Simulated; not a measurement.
Rock-salt RbI was calculated with r²SCAN (plane waves, PAW).

Settings: plane-wave cutoff 560 eV, 8×8×8 k mesh, Fermi–Dirac smearing 0.01 eV, scalar-relativistic PAW data made under PBE.

Pressure at four volumes; x = ln(V/50.659 Å³). One pressure is withheld.

```json
[
 {"V (Å³/atom)": "47.620", "x": "-0.0619", "P (GPa)": "0.797"},
 {"V (Å³/atom)": "50.659", "x": "0.0000", "P (GPa)": "-0.001"},
 {"V (Å³/atom)": "52.686", "x": "0.0392", "P (GPa)": "-0.392"},
 {"V (Å³/atom)": "53.699", "x": "0.0583", "P (GPa)": "?"}
]
```

Problem. Pass a parabola P(x) through the three rows shown, estimate the bulk modulus and its pressure derivative near zero pressure, and predict the withheld pressure.

Solution. Slopes between the rows: (-0.001 − (0.797))/(0.0000 − (-0.0619)) = -12.89 and (-0.392 − (-0.001))/(0.0392 − (0.0000)) = -9.97 GPa. Their difference over the span 0.1011 is c = 2.92/0.1011 = 28.9 GPa, so P(x) = 0.797 + (-12.89)(x − (-0.0619)) + 28.9 (x − (-0.0619))(x − (0.0000)). At the middle row B = −dP/dx = −[-12.89 + 28.9 × 0.0619] = 11.1 GPa, and B′ = dB/dP = 2c/B = 5.2. At x = 0.0583 the parabola gives -0.550 GPa; the run gives -0.554 GPa. The Birch–Murnaghan fit to the energies at all volumes has B0 = 11.0 GPa and B′ = 5.1.

Measured, for comparison: bulk modulus 13.1 GPa (4 K, zero-point motion not removed; as tabulated in Doll and Stoll (1998), arXiv:cond-mat/9801031). Computed (rounded) less measured: bulk modulus -16 %.

Spin–orbit coupling is not included.

The program is a code for electronic structure.
